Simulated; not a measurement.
# MgNaH (singlet): correlated methods under varied settings at distance Mg2–H3 = 1.925 Å, part 2 of 2

Gaussian basis; the settings change from run to run. The steps go on from the part before.

## 6. CCSD on UHF/def2-TZVP

in.yaml reads:

```yaml
crystal:
  periodic: [false, false, false]
  atoms:
    - {symbol: Na, position_ang: [0.000000, 0.000000, -2.652400]}
    - {symbol: Mg, position_ang: [0.000000, 0.000000, 0.363700]}
    - {symbol: H, position_ang: [0.000000, 0.000000, 2.288700]}
basis:
  gaussian: {orbitals: def2-TZVP, fitting: {mean_field: def2-universal-jkfit}}
magnetization: {spin_polarized: true, initial_magnetization: 0}
correlation: {method: ccsd, electrons: outside_noble_gas}
accuracy: high
scf: {lower_state_search: off}
```

Started as:

```console
> dft run in.yaml --threads 1 --pin off --events-out ev --progress --plain --max-ram 2393MiB
```

Standard output:

```text
Functional definition: HF
  name "HF"
  cite "Fock, Z. Phys. 61, 126 (1930) doi:10.1007/BF01340294"
  parent pbe
  exchange = exact_x
  correlation = 0
these checks for a lower state are left out or cut short: stability, starts, cluster_reference, orbital_swaps, neighbouring_geometries, increment
242 factors; integrals over basis functions are off by at most 1.0e0 eV
mean field evaluation 1: about -9850.2589 eV, gradient 5.8e0 eV
mean field evaluation 2: about -9850.8428 eV, gradient 1.7e0 eV
mean field evaluation 4: about -9850.9078 eV, gradient 8.8e-2 eV
mean field -9850.90792364 eV, -362.0141890087 hartree, gradient 1.6e-8 eV, S^2 0.000000; 0 other end points of the search recorded, 0 dependent functions left out
10 core orbitals not correlated: weight in the atoms' cores, before any rotation towards them, 1.000 or more for the frozen orbitals, at most 0.000 for the correlated occupied ones
reference -9850.90792364 eV, -362.0141890087 hartree; 2, 2 occupied and 58, 58 virtual orbitals, 242 factors
second order -1.22770904 eV of doubles, -0.00000000 eV of singles
cycle   1  -1.53497138 eV  change   -3.1e-1 eV  update   7.0e-2
cycle   2  -1.71682909 eV  change   -1.8e-1 eV  update   3.2e-2
cycle   3  -1.72493248 eV  change   -8.1e-3 eV  update   8.6e-3
cycle   4  -1.72659262 eV  change   -1.7e-3 eV  update   4.2e-3
cycle   5  -1.72738006 eV  change   -7.9e-4 eV  update   1.5e-3
cycle   6  -1.72725459 eV  change    1.3e-4 eV  update   6.4e-4
cycle   7  -1.72714771 eV  change    1.1e-4 eV  update   2.5e-4
cycle   8  -1.72721626 eV  change   -6.9e-5 eV  update   1.1e-4
cycle   9  -1.72725938 eV  change   -4.3e-5 eV  update   3.9e-5
cycle  10  -1.72724162 eV  change    1.8e-5 eV  update   1.4e-5
cycle  11  -1.72724130 eV  change    3.2e-7 eV  update   6.6e-6
cycle  12  -1.72724021 eV  change    1.1e-6 eV  update   3.2e-6
cycle  13  -1.72724187 eV  change   -1.7e-6 eV  update   1.5e-6
cycle  14  -1.72724280 eV  change   -9.3e-7 eV  update   5.6e-7
cycle  15  -1.72724289 eV  change   -9.1e-8 eV  update   1.7e-7
cycle  16  -1.72724278 eV  change    1.1e-7 eV  update   8.2e-8
cycle  17  -1.72724271 eV  change    7.5e-8 eV  update   4.5e-8
cycle  18  -1.72724270 eV  change    4.7e-9 eV  update   2.8e-8
cycle  19  -1.72724260 eV  change    9.9e-8 eV  update   8.2e-8
cycle  20  -1.72724254 eV  change    5.8e-8 eV  update   3.8e-8
cycle  21  -1.72724254 eV  change    5.0e-9 eV  update   1.1e-8
cycle  22  -1.72724254 eV  change    1.0e-9 eV  update   3.5e-9
cycle  23  -1.72724254 eV  change  -2.0e-11 eV  update   1.5e-9
cycle  24  -1.72724254 eV  change   2.8e-10 eV  update  7.7e-10
cycle  25  -1.72724254 eV  change  -6.2e-11 eV  update  3.4e-10
Total energy: -9852.63516618 eV, -362.0776640012 hartree
Checks for a lower state left out: stability, starts, cluster_reference, orbital_swaps, neighbouring_geometries, increment
```

Run time: 0.78 s. Hardware: 1 thread of Arm Neoverse V1, shared host.

From the report: ⟨S²⟩ of the determinant 0.000 (pure singlet: 0.00); correlation -1.7272 eV; T1 0.015; largest double amplitude 0.07.

## 7. CASSCF(2,3)/def2-SVP

in.yaml reads:

```yaml
crystal:
  periodic: [false, false, false]
  atoms:
    - {symbol: Na, position_ang: [0.000000, 0.000000, -2.652400]}
    - {symbol: Mg, position_ang: [0.000000, 0.000000, 0.363700]}
    - {symbol: H, position_ang: [0.000000, 0.000000, 2.288700]}
basis:
  gaussian: {orbitals: def2-SVP}
correlation: {active_space: {window: {electrons: 2, orbitals: 3}}}
```

Same command.

Standard output:

```text
Functional definition: HF
  name "HF"
  cite "Fock, Z. Phys. 61, 126 (1930) doi:10.1007/BF01340294"
  parent pbe
  exchange = exact_x
  correlation = 0
330 factors; integrals over basis functions are off by at most 6.9e-4 eV
mean field evaluation 1: about -9846.6920 eV, gradient 7.6e0 eV
mean field evaluation 2: about -9846.7035 eV, gradient 7.6e0 eV
mean field evaluation 4: about -9847.3356 eV, gradient 5.2e-1 eV
mean field evaluation 8: about -9847.3396 eV, gradient 7.4e-5 eV
mean field -9847.33956554 eV, -361.8830542671 hartree, gradient 2.5e-6 eV, S^2 0.000000; 0 other end points of the search recorded, 0 dependent functions left out
reference -9847.33956554 eV, -361.8830542671 hartree; 12, 12 occupied and 26, 26 virtual orbitals, 330 factors
state -9847.86865987 eV, -361.9024981250 hartree
Total energy: -9847.86865987 eV, -361.9024981250 hartree
```

It took 0.75 s on 1 thread of Arm Neoverse V1, shared host.

From the report: 9 determinants; active occupations 1.88, 0.06, 0.06.

## 8. NEVPT4(SD)(4,6)/6-31G

in.yaml: that of step 7 with these lines changed.

```diff
@@ -7,3 +7,4 @@
 basis:
-  gaussian: {orbitals: def2-SVP}
-correlation: {active_space: {window: {electrons: 2, orbitals: 3}}}
+  gaussian: {orbitals: 6-31G}
+correlation: {method: fic_nevpt4_sd, electrons: outside_noble_gas, active_space: {window: {electrons: 4, orbitals: 6}, states: [{multiplicity: 1, weights: [1, 1, 1]}, {multiplicity: 3, weights: [1]}], root: 0}}
+scf: {lower_state_search: off}
```

Launched as before.

Standard output:

```text
Functional definition: HF
  name "HF"
  cite "Fock, Z. Phys. 61, 126 (1930) doi:10.1007/BF01340294"
  parent pbe
  exchange = exact_x
  correlation = 0
these checks for a lower state are left out or cut short: stability, starts, cluster_reference, orbital_swaps, neighbouring_geometries, increment
524 factors; integrals over basis functions are off by at most 1.7e-7 eV
mean field evaluation 1: about -9849.5193 eV, gradient 7.4e0 eV
mean field evaluation 2: about -9849.5442 eV, gradient 7.5e0 eV
mean field evaluation 4: about -9850.1642 eV, gradient 4.9e-1 eV
mean field evaluation 8: about -9850.1674 eV, gradient 1.4e-4 eV
mean field -9850.16736178 eV, -361.9869738622 hartree, gradient 2.5e-6 eV, S^2 0.000000; 0 other end points of the search recorded, 0 dependent functions left out
reference -9850.16736178 eV, -361.9869738622 hartree; 12, 12 occupied and 16, 16 virtual orbitals, 524 factors
state -9850.92153186 eV, -362.0146891015 hartree
state -9848.61162732 eV, -361.9298016753 hartree
state -9847.95940008 eV, -361.9058327664 hartree
state -9850.92153186 eV, -362.0146891015 hartree; corrected -9851.28757625 eV, -362.0281409848 hartree
state -9848.61162732 eV, -361.9298016753 hartree; corrected -9848.90715781 eV, -361.9406622203 hartree
state -9847.95940008 eV, -361.9058327664 hartree; corrected -9848.46330948 eV, -361.9243510951 hartree
state -9849.47778007 eV, -361.9616322017 hartree
state -9849.47778007 eV, -361.9616322017 hartree; corrected -9849.70610167 eV, -361.9700228656 hartree
Total energy: -9851.28757625 eV, -362.0281409848 hartree
Checks for a lower state left out: stability, starts, cluster_reference, orbital_swaps, neighbouring_geometries, increment
```

Wall time 1.8 s (1 thread of Arm Neoverse V1, shared host).

From the report: 125 determinants; active occupations (of the averaged states) 1.92, 1.22, 0.52, 0.26, 0.05, 0.02.

## 9. BCCD(T) on UHF/def2-SVP

in.yaml reads:

```yaml
crystal:
  periodic: [false, false, false]
  atoms:
    - {symbol: Na, position_ang: [0.000000, 0.000000, -2.652400]}
    - {symbol: Mg, position_ang: [0.000000, 0.000000, 0.363700]}
    - {symbol: H, position_ang: [0.000000, 0.000000, 2.288700]}
basis:
  gaussian: {orbitals: def2-SVP}
magnetization: {spin_polarized: true, initial_magnetization: 0}
correlation: {method: bccd_t, electrons: all}
```

The command is unchanged.

Standard output:

```text
Functional definition: HF
  name "HF"
  cite "Fock, Z. Phys. 61, 126 (1930) doi:10.1007/BF01340294"
  parent pbe
  exchange = exact_x
  correlation = 0
330 factors; integrals over basis functions are off by at most 6.9e-4 eV
mean field evaluation 1: about -9846.6345 eV, gradient 5.4e0 eV
mean field evaluation 2: about -9846.6850 eV, gradient 5.5e0 eV
mean field evaluation 4: about -9847.3369 eV, gradient 3.8e-1 eV
mean field evaluation 8: about -9847.3396 eV, gradient 1.4e-5 eV
mean field evaluation 16: about -9847.3395 eV, gradient 6.0e-2 eV
mean field evaluation 32: about -9847.3387 eV, gradient 3.6e-2 eV
mean field evaluation 64: about -9845.3366 eV, gradient 1.5e0 eV
mean field evaluation 96: about -9845.1418 eV, gradient 7.5e-3 eV
mean field evaluation 128: about -9845.1403 eV, gradient 5.2e-2 eV
mean field evaluation 160: about -9845.1418 eV, gradient 8.7e-4 eV
mean field -9847.33956554 eV, -361.8830542671 hartree, gradient 5.6e-6 eV, S^2 0.000000; 8 other end points of the search recorded, 0 dependent functions left out
determinant -9847.33956554 eV, -361.8830542671 hartree, with singles and doubles -9849.22233203 eV, -361.9522446593 hartree
determinant -9845.43433815 eV, -361.8130384519 hartree, with singles and doubles -9847.04069434 eV, -361.8720709533 hartree
determinant -9845.14179138 eV, -361.8022875565 hartree, with singles and doubles -9847.06508253 eV, -361.8729672026 hartree
reference -9847.33956554 eV, -361.8830542671 hartree; 12, 12 occupied and 26, 26 virtual orbitals, 330 factors
second order -1.37904553 eV of doubles, -0.00000000 eV of singles
cycle   1  -1.86107903 eV  change   -8.4e-2 eV  update   2.0e-2
cycle   2  -1.86476461 eV  change   -3.7e-3 eV  update   5.8e-3
cycle   3  -1.86605340 eV  change   -1.3e-3 eV  update   2.5e-3
cycle   4  -1.86676676 eV  change   -7.1e-4 eV  update   9.4e-4
cycle   5  -1.86693771 eV  change   -1.7e-4 eV  update   4.6e-4
cycle   6  -1.86696697 eV  change   -2.9e-5 eV  update   1.9e-4
cycle   7  -1.86696524 eV  change    1.7e-6 eV  update   7.9e-5
cycle   8  -1.86696799 eV  change   -2.7e-6 eV  update   4.1e-5
cycle   9  -1.86696882 eV  change   -8.3e-7 eV  update   1.9e-5
perturbative correction -0.03281210 eV, -0.0012058226 hartree
Total energy: -9849.23934647 eV, -361.9528699286 hartree
```

It took 2.7 s on 1 thread of Arm Neoverse V1, shared host.

From the report: ⟨S²⟩ of the determinant 0.000 (pure singlet: 0.00); correlation -1.8998 eV; largest double amplitude 0.11.

## 10. MP2 on RHF/pcseg-2

in.yaml reads:

```yaml
crystal:
  periodic: [false, false, false]
  atoms:
    - {symbol: Na, position_ang: [0.000000, 0.000000, -2.652400]}
    - {symbol: Mg, position_ang: [0.000000, 0.000000, 0.363700]}
    - {symbol: H, position_ang: [0.000000, 0.000000, 2.288700]}
basis:
  gaussian: {orbitals: pcseg-2}
magnetization: {spin_polarized: false}
correlation: {method: mp2, electrons: all}
scf: {lower_state_search: light}
output: {forces: true}
```

Launched as before.

Standard output:

```text
Functional definition: HF
  name "HF"
  cite "Fock, Z. Phys. 61, 126 (1930) doi:10.1007/BF01340294"
  parent pbe
  exchange = exact_x
  correlation = 0
401 factors; integrals over basis functions are off by at most 1.6e-3 eV
mean field evaluation 1: about -9850.0386 eV, gradient 8.0e0 eV
mean field evaluation 2: about -9850.0560 eV, gradient 8.1e0 eV
mean field evaluation 4: about -9850.7088 eV, gradient 6.2e-1 eV
mean field evaluation 8: about -9850.7144 eV, gradient 2.8e-4 eV
mean field -9850.71436821 eV, -362.0070759775 hartree, gradient 3.4e-6 eV, S^2 0.000000; 0 other end points of the search recorded, 0 dependent functions left out
reference -9850.71436821 eV, -362.0070759775 hartree; 12, 12 occupied and 40, 40 virtual orbitals, 401 factors
second order -2.20831124 eV of doubles, -0.00000000 eV of singles
the calculation of the forces begins
Total energy: -9852.92267945 eV, -362.0882299189 hartree
Atom 0 at     0.000000     0.000000    -2.652400 Å, force    -0.000000    -0.000000     0.055976 eV/Å
Atom 1 at     0.000000     0.000000     0.363700 Å, force    -0.000000     0.000000     1.062114 eV/Å
Atom 2 at     0.000000     0.000000     2.288700 Å, force     0.000000    -0.000000    -1.118090 eV/Å
Dipole moment:    -0.000000    -0.000000    -1.513455 e Å
```

Wall time 0.48 s (1 thread of Arm Neoverse V1, shared host).

## 11. The runs in one table

 † marks a result that the program doubts.

```csv
level,correlated,functions,energy (eV),time
FCI/6-31G*,outside noble gas,40,-9851.7960,1.8 s
CCSDT(Q) on UHF/def2-SVP,outside noble gas,38,-9849.0307,2.5 s
"MRCISD+Q(relaxed)(4,4)/def2-SVP (beside a point charge) †",outside noble gas,38,-9849.8617,1.1 s
CCSDT(Q)/B on RHF/STO-3G,outside noble gas,19,-9723.2136,0.27 s
CCSD on UHF/def2-TZVP,outside noble gas,70,-9852.6352,0.78 s
"CASSCF(2,3)/def2-SVP",,38,-9847.8687,0.75 s
"NEVPT4(SD)(4,6)/6-31G (lowest root of an average)",outside noble gas,28,-9851.2876,1.8 s
BCCD(T) on UHF/def2-SVP,all,38,-9849.2393,2.7 s
MP2 on RHF/pcseg-2,all,52,-9852.9227,0.48 s
```

## 12. Results

What follows sums up all 2 parts.

```
quantity                             value
    runs                                 9
quickest  CCSDT(Q)/B on RHF/STO-3G, 0.27 s
 slowest    BCCD(T) on UHF/def2-SVP, 2.7 s
```

In words: Total energies in different bases, with other cores or another treatment of relativity can't be set against each other. BCCD(T) on UHF/def2-SVP took 10 times as long as CCSDT(Q)/B on RHF/STO-3G; the jobs differ in more than the method.
